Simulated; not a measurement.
According to the unnamed program at the PBEsol level (PAW), C in the graphite structure (P6_3/mmc) relaxes to a = 2.459 Å, c = 7.316 Å. C on 2b has 3 nearest neighbours from 1.42 Å (trigonal planar); C on 2c has 3 nearest neighbours from 1.42 Å (trigonal planar).

Electronic character: no gap, with almost no states at the Fermi level (zero-gap or semimetallic).

Measured, for comparison: c (Å) 6.670 [0 K or low temperature; as given in Kristian Berland, Øyvind Borck, Per Hyldgaard, Computer Physics Communications (2010), arXiv:1007.3305] against 7.316. The calculation is for a static lattice.

The PBEsol relaxation kept the symmetry of its start. A crystal of weakly bound layers computed without a dispersion correction: the cell and the soft elastic constants depend strongly on that.

Potentials: the later of the program's two PAW sets.
